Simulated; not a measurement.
# C2H3FO: a spread of methods and bases, part 2 of 2

Gaussian basis; the settings change from run to run. Earlier steps stand in the parts before.

**7. r2SCAN50/ANO-RCC-VTZP**

This run has charge +1, multiplicity 2, density fitting with cc-pVTZ-jkfit, relativity set to scalar.

in.yaml reads:

```yaml
crystal:
  periodic: [false, false, false]
  atoms:
    - {symbol: O, position_ang: [-0.959414, 1.150227, -0.179608]}
    - {symbol: C, position_ang: [0.078034, 0.487071, 0.370381]}
    - {symbol: C, position_ang: [0.502510, -0.714321, 0.010654]}
    - {symbol: F, position_ang: [-0.122177, -1.376448, -0.987874]}
    - {symbol: H, position_ang: [-1.339548, 0.604116, -0.877221]}
    - {symbol: H, position_ang: [0.569306, 1.027425, 1.168011]}
    - {symbol: H, position_ang: [1.332489, -1.246072, 0.449857]}
basis:
  gaussian: {orbitals: ANO-RCC-VTZP, fitting: {mean_field: cc-pVTZ-jkfit}}
total_charge: 1
magnetization: {spin_polarized: true, initial_magnetization: 1}
hamiltonian: {xc: {name: r2SCAN50}, pseudopotentials: {relativity: scalar}}
output: {forces: true}
```

The run is started by

```bash
$ dft run in.yaml --threads 2 --pin off --events-out ev --progress --plain --max-ram 4352MiB
```

Log:

```text
Functional definition: r2SCAN50
  name "r2SCAN50"
  cite "Bursch, Neugebauer, Ehlert & Grimme, J. Chem. Phys. 156, 134105 (2022) doi:10.1063/5.0086040"
  cite "Furness, Kaplan, Ning, Perdew & Sun, J. Phys. Chem. Lett. 11, 8208 (2020) doi:10.1021/acs.jpclett.0c02405"
  cite "Furness, Kaplan, Ning, Perdew & Sun, J. Phys. Chem. Lett. 11, 9248 (2020) doi:10.1021/acs.jpclett.0c03077"
  parent r2scan
  parameter a = 0.5
  parameter k0 = 0.174
  parameter k1 = 0.065
  parameter a1 = 4.9479
  exchange = (1 - a)*r2scan_x(k0 = k0, k1 = k1, a1 = a1) + a*exact_x
  correlation = r2scan_c
406 factors; integrals over basis functions are off by at most 4.0e-1 eV
mean field evaluation 1: about -6873.6985 eV, gradient 4.1e1 eV
mean field evaluation 2: about -6872.4770 eV, gradient 4.6e1 eV
mean field evaluation 4: about -6878.8583 eV, gradient 1.4e0 eV
mean field evaluation 8: about -6878.8716 eV, gradient 1.5e-1 eV
mean field evaluation 16: about -6878.8722 eV, gradient 6.7e-4 eV
mean field -6878.87220571 eV, -252.7938908929 hartree, gradient 3.7e-5 eV, S^2 0.762500; 0 other end points of the search recorded, 0 dependent functions left out
the calculation of the forces begins
reference -6878.87221370 eV, -252.7938911865 hartree; 16, 15 occupied and 146, 147 virtual orbitals, 406 factors
Total energy: -6878.87221370 eV, -252.7938911865 hartree
Relativity: scalar
Atom 0 at    -0.959414     1.150227    -0.179608 Å, force     3.337682    -2.688242     1.420755 eV/Å
Atom 1 at     0.078034     0.487071     0.370381 Å, force    -3.954924     5.546922    -0.198508 eV/Å
Atom 2 at     0.502510    -0.714321     0.010654 Å, force    -0.423980    -5.121997    -3.615660 eV/Å
Atom 3 at    -0.122177    -1.376448    -0.987874 Å, force     1.540589     1.990324     2.687286 eV/Å
Atom 4 at    -1.339548     0.604116    -0.877221 Å, force    -0.276968     0.246490    -0.103248 eV/Å
Atom 5 at     0.569306     1.027425     1.168011 Å, force    -0.110747    -0.069463    -0.146971 eV/Å
Atom 6 at     1.332489    -1.246072     0.449857 Å, force    -0.111652     0.095966    -0.043654 eV/Å
Dipole moment:     0.327546     0.089291     0.361435 e Å
```

Wall time 10 s (2 threads of Arm Neoverse V1, shared host); peak memory 0.36 GiB.

Largest force 6.815 eV/Å, ⟨S²⟩ 0.763.

**8. BCCD(T)/def2-mTZVP**

Set apart from the defaults: a grid of angular degree 11, correlated electrons set to all, 2 DIIS vectors.

in.yaml, as its differences from that of step 7:

```diff
@@ -11,6 +11,4 @@
 basis:
-  gaussian: {orbitals: ANO-RCC-VTZP, fitting: {mean_field: cc-pVTZ-jkfit}}
-total_charge: 1
-magnetization: {spin_polarized: true, initial_magnetization: 1}
-hamiltonian: {xc: {name: r2SCAN50}, pseudopotentials: {relativity: scalar}}
-output: {forces: true}
+  gaussian: {orbitals: def2-mTZVP, final_grid: {core_spheres: 5, valence_spheres: 4, degree: 11}}
+hamiltonian: {xc: {name: HF}}
+correlation: {method: bccd_t, electrons: all, diis_vectors: 2}
```

The command is unchanged.

Log:

```text
Functional definition: HF
  name "HF"
  cite "Fock, Z. Phys. 61, 126 (1930) doi:10.1007/BF01340294"
  parent pbe
  exchange = exact_x
  correlation = 0
819 factors; integrals over basis functions are off by at most 1.0e-3 eV
mean field evaluation 1: about -6850.4660 eV, gradient 3.2e1 eV
mean field evaluation 2: about -6850.4728 eV, gradient 3.2e1 eV
mean field evaluation 4: about -6852.6511 eV, gradient 3.9e0 eV
mean field evaluation 8: about -6852.6907 eV, gradient 1.9e-4 eV
mean field evaluation 16: about -6852.6890 eV, gradient 6.7e-1 eV
mean field -6852.69065293 eV, -251.8317365745 hartree, gradient 1.6e-6 eV, S^2 0.000000; 0 other end points of the search recorded, 0 dependent functions left out
reference -6852.69065293 eV, -251.8317365745 hartree; 16, 16 occupied and 74, 74 virtual orbitals, 819 factors
second order -19.61029290 eV of doubles, -0.00000000 eV of singles
cycle   1  -19.55101180 eV  change    5.9e-2 eV  update   1.0e-1
cycle   2  -19.99508305 eV  change   -4.4e-1 eV  update   3.7e-2
cycle   3  -20.12874229 eV  change   -1.3e-1 eV  update   1.8e-2
cycle   4  -20.11282720 eV  change    1.6e-2 eV  update   4.7e-3
cycle   5  -20.12022857 eV  change   -7.4e-3 eV  update   1.6e-3
cycle   6  -20.11679993 eV  change    3.4e-3 eV  update   6.0e-4
cycle   7  -20.11620941 eV  change    5.9e-4 eV  update   2.1e-4
cycle   8  -20.11583141 eV  change    3.8e-4 eV  update   8.8e-5
cycle   9  -20.11565460 eV  change    1.8e-4 eV  update   4.1e-5
cycle  10  -20.11563704 eV  change    1.8e-5 eV  update   1.5e-5
cycle  11  -20.11562109 eV  change    1.6e-5 eV  update   6.5e-6
perturbative correction -0.70934736 eV, -0.0260680348 hartree
Total energy: -6873.51562138 eV, -252.5970400495 hartree
```

Wall time 11 s (2 threads of Arm Neoverse V1, shared host); peak memory 0.47 GiB.

**9. rPW86-PBE/def2-TZVPD**

in.yaml, as its differences from that of step 8:

```diff
@@ -11,4 +11,4 @@
 basis:
-  gaussian: {orbitals: def2-mTZVP, final_grid: {core_spheres: 5, valence_spheres: 4, degree: 11}}
-hamiltonian: {xc: {name: HF}}
-correlation: {method: bccd_t, electrons: all, diis_vectors: 2}
+  gaussian: {orbitals: def2-TZVPD}
+hamiltonian: {xc: {name: rPW86-PBE}}
+output: {forces: true}
```

Same command.

Log:

```text
Functional definition: rPW86-PBE
  name "rPW86-PBE"
  cite "Murray, Lee & Langreth, J. Chem. Theory Comput. 5, 2754 (2009) doi:10.1021/ct900365q"
  cite "Perdew, Burke & Ernzerhof, Phys. Rev. Lett. 77, 3865 (1996) doi:10.1103/PhysRevLett.77.3865"
  parent pbe
  exchange = rpw86_x
  correlation = pbe_c
882 factors; their error is unknown
mean field evaluation 1: about -6893.9847 eV, gradient 6.3e1 eV
mean field evaluation 2: about -6878.2488 eV, gradient 1.1e2 eV
mean field evaluation 4: about -6901.4863 eV, gradient 9.4e0 eV
mean field evaluation 8: about -6901.6859 eV, gradient 1.6e-1 eV
mean field evaluation 16: about -6901.6574 eV, gradient 4.8e-4 eV
mean field -6901.65736013 eV, -253.6312298733 hartree, gradient 1.2e-5 eV, S^2 0.000000; 0 other end points of the search recorded, 0 dependent functions left out
the calculation of the forces begins
reference -6901.65748080 eV, -253.6312343078 hartree; 16, 16 occupied and 165, 165 virtual orbitals, 882 factors
Total energy: -6901.65748080 eV, -253.6312343078 hartree
Atom 0 at    -0.959414     1.150227    -0.179608 Å, force    -0.447424     0.739492     0.047978 eV/Å
Atom 1 at     0.078034     0.487071     0.370381 Å, force     0.404195     0.163435     0.479502 eV/Å
Atom 2 at     0.502510    -0.714321     0.010654 Å, force     0.633508    -0.063045     0.550738 eV/Å
Atom 3 at    -0.122177    -1.376448    -0.987874 Å, force    -0.495012    -0.559036    -0.812851 eV/Å
Atom 4 at    -1.339548     0.604116    -0.877221 Å, force    -0.267203    -0.282792    -0.426854 eV/Å
Atom 5 at     0.569306     1.027425     1.168011 Å, force     0.054596     0.080954     0.101737 eV/Å
Atom 6 at     1.332489    -1.246072     0.449857 Å, force     0.117340    -0.079007     0.059750 eV/Å
Dipole moment:     0.099687    -0.027802     0.075440 e Å
```

It took 6 s on 2 threads of Arm Neoverse V1, shared host; peak memory 0.36 GiB.

Largest force 1.104 eV/Å, dipole 0.62 D.

**10. BCCD(T)/6-31++G****

This run has multiplicity 3, coordinates scaled by 0.96, high accuracy, the search for lower states set to off.

in.yaml reads:

```yaml
crystal:
  periodic: [false, false, false]
  atoms:
    - {symbol: O, position_ang: [-0.921038, 1.104218, -0.172424]}
    - {symbol: C, position_ang: [0.074913, 0.467588, 0.355565]}
    - {symbol: C, position_ang: [0.482410, -0.685748, 0.010228]}
    - {symbol: F, position_ang: [-0.117289, -1.321390, -0.948359]}
    - {symbol: H, position_ang: [-1.285966, 0.579952, -0.842132]}
    - {symbol: H, position_ang: [0.546534, 0.986328, 1.121290]}
    - {symbol: H, position_ang: [1.279190, -1.196229, 0.431863]}
basis:
  gaussian: {orbitals: "6-31++G**"}
magnetization: {spin_polarized: true, initial_magnetization: 2}
hamiltonian: {xc: {name: HF}}
correlation: {method: bccd_t}
accuracy: high
scf: {lower_state_search: off}
```

Launched as before.

Log:

```text
Functional definition: HF
  name "HF"
  cite "Fock, Z. Phys. 61, 126 (1930) doi:10.1007/BF01340294"
  parent pbe
  exchange = exact_x
  correlation = 0
these checks for a lower state are left out or cut short: stability, starts, cluster_reference, orbital_swaps, neighbouring_geometries, increment
1969 factors; integrals over basis functions are off by at most 3.3e-9 eV
mean field evaluation 1: about -6841.8729 eV, gradient 2.1e1 eV
mean field evaluation 2: about -6841.9623 eV, gradient 2.2e1 eV
mean field evaluation 4: about -6844.6693 eV, gradient 3.9e0 eV
mean field evaluation 8: about -6844.9844 eV, gradient 3.9e-1 eV
mean field evaluation 16: about -6845.0024 eV, gradient 3.3e-3 eV
mean field evaluation 32: about -6845.0024 eV, gradient 2.0e-3 eV
mean field -6845.99573764 eV, -251.5857029756 hartree, gradient 2.8e-8 eV, S^2 2.020226; 0 other end points of the search recorded, 0 dependent functions left out
4 core orbitals not correlated: weight in the atoms' cores, before any rotation towards them, 1.000 or more for the frozen orbitals, at most 0.000 for the correlated occupied ones
reference -6845.99573764 eV, -251.5857029756 hartree; 13, 11 occupied and 77, 79 virtual orbitals, 1969 factors
second order -15.87882704 eV of doubles, -0.00000000 eV of singles
cycle   1  -16.14663439 eV  change   -2.7e-1 eV  update   1.0e-1
cycle   2  -16.53375835 eV  change   -3.9e-1 eV  update   3.5e-2
cycle   3  -16.65510115 eV  change   -1.2e-1 eV  update   2.3e-2
cycle   4  -16.64362476 eV  change    1.1e-2 eV  update   9.6e-3
cycle   5  -16.63081976 eV  change    1.3e-2 eV  update   4.3e-3
cycle   6  -16.63147211 eV  change   -6.5e-4 eV  update   1.6e-3
cycle   7  -16.63081082 eV  change    6.6e-4 eV  update   6.8e-4
cycle   8  -16.63053819 eV  change    2.7e-4 eV  update   3.6e-4
cycle   9  -16.63064965 eV  change   -1.1e-4 eV  update   1.5e-4
cycle  10  -16.63055915 eV  change    9.0e-5 eV  update   8.0e-5
cycle  11  -16.63060347 eV  change   -4.4e-5 eV  update   4.7e-5
cycle  12  -16.63063629 eV  change   -3.3e-5 eV  update   2.5e-5
cycle  13  -16.63062563 eV  change    1.1e-5 eV  update   1.4e-5
cycle  14  -16.63063813 eV  change   -1.3e-5 eV  update   6.3e-6
cycle  15  -16.63063452 eV  change    3.6e-6 eV  update   2.6e-6
cycle  16  -16.63063401 eV  change    5.1e-7 eV  update   1.1e-6
cycle  17  -16.63063324 eV  change    7.7e-7 eV  update   4.9e-7
cycle  18  -16.63063288 eV  change    3.6e-7 eV  update   2.4e-7
cycle  19  -16.63063286 eV  change    1.4e-8 eV  update   1.2e-7
cycle  20  -16.63063287 eV  change   -3.8e-9 eV  update   7.5e-8
cycle  21  -16.63063290 eV  change   -3.7e-8 eV  update   5.9e-8
cycle  22  -16.63063291 eV  change   -4.9e-9 eV  update   5.1e-8
cycle  23  -16.63063293 eV  change   -1.6e-8 eV  update   4.6e-8
cycle  24  -16.63063297 eV  change   -4.1e-8 eV  update   9.2e-8
cycle  25  -16.63063298 eV  change   -1.3e-8 eV  update   4.3e-8
cycle  26  -16.63063298 eV  change    1.4e-9 eV  update   3.5e-8
cycle  27  -16.63063298 eV  change    3.0e-9 eV  update   3.1e-8
cycle  28  -16.63063297 eV  change    3.4e-9 eV  update   2.1e-8
cycle  29  -16.63063297 eV  change    1.1e-9 eV  update   1.1e-8
cycle  30  -16.63063297 eV  change   -1.2e-9 eV  update   5.4e-9
cycle  31  -16.63063297 eV  change   -1.1e-9 eV  update   2.9e-9
perturbative correction -0.47581282 eV, -0.0174857987 hartree
Total energy: -6863.10218343 eV, -252.2143532635 hartree
Checks for a lower state left out: stability, starts, cluster_reference, orbital_swaps, neighbouring_geometries, increment
```

It took 86 s on 2 threads of Arm Neoverse V1, shared host; peak memory 1.8 GiB.

⟨S²⟩ 2.020.

**11. All runs side by side**

```csv
level,charge,multiplicity,geometry,functions,energy (eV),time
BHLYP/cc-pVTZ-DK,0,1,relaxed,162,-6889.684,2.6 s
PBE/aug-cc-pVDZ,0,3,"relaxed, point charge",119,-6875.137,8 s
PBE-QIDH/def2-TZVPP,0,1,relaxed,166,-6880.333,9 s
revPBE0/def2-SVPD,-1,2,relaxed,110,-6876.240,3.7 s
rPW86-PBE/aug-pcseg-2,0,1,"scaled, point charge",253,-6901.563,10 s
r2SCAN50/ANO-RCC-VTZP,1,2,relaxed,162,-6878.872,10 s
BCCD(T)/def2-mTZVP,0,1,relaxed,90,-6873.516,11 s
rPW86-PBE/def2-TZVPD,0,1,relaxed,181,-6901.657,6 s
BCCD(T)/6-31++G**,0,3,scaled,94,-6863.102,86 s
```

**12. Results**

This closing draws on all 2 parts.

```
                                         quantity                    value
                                             runs                        9
                                         quickest  BHLYP/cc-pVTZ-DK, 2.6 s
                                          slowest  BCCD(T)/6-31++G**, 86 s
spread of total energies, same state and geometry                  28.1 eV
                  dipole, same state and geometry           0.62 to 0.85 D
```

In words: BCCD(T)/6-31++G** took 33 times as long as BHLYP/cc-pVTZ-DK. The jobs differ in tasks and options as well as level. At the PBE0-D4/def2-TZVP geometry and in the same state, runs without warnings or point charges leave forces up to 1.10 eV/Å (rPW86-PBE/def2-TZVPD). At that geometry and state the dipole changes by 39 % between the lowest and highest value.
